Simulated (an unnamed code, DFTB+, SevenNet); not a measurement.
# How well does each level of theory give the surface energy (computed: mean of the (100), (110) and (111) faces) of fcc Pd?

Reference value: 2 J/m² (measured, 0 K, liquid surface tension extrapolated to 0 K by a phenomenological method; average over faces; as tabulated in Patra et al. (2017), arXiv:1702.08515).

| level (code) | value (J/m²) | difference (%) |
|---|---|---|
| GFN1-xTB as cut by DFTB+ | 1.56 | -22 |
| SevenNet-l3i5 | 1.20 | -40 |
| PBE (unnamed code) | 1.50 | -25 |
| r²SCAN (unnamed code) | 1.71 | -14.5 |
| HSE06 (unnamed code) | 1.45 | -28 |

Closest of the ranked levels: r²SCAN (-14.5 %). Farthest off among them: SevenNet-l3i5 (-40 %). All 5 levels lie below the reference.

Computed faces are unreconstructed. GFN1-xTB as cut by DFTB+: the method was fitted mainly to molecules. GFN1-xTB as cut by DFTB+: codes differ in how they cut the long-range tail of xTB's charge interaction in a crystal, so the value belongs to this code. HSE06: exact exchange on metals is sensitive to the k mesh and can open a false gap. HSE06: the run warned that the count of filled bands differs between k points. Values are at the level's own equilibrium cell; HSE06 at the r²SCAN cell. The unnamed code's density-functional and Hartree–Fock values are scalar-relativistic unless marked +SOC, with PAW data made under PBE.

Machine-learned potentials (SevenNet-l3i5) are trained on DFT data: a solid inside that data is no test of them.

Differences are worked out from the printed values.

The unnamed code is a first-principles code.
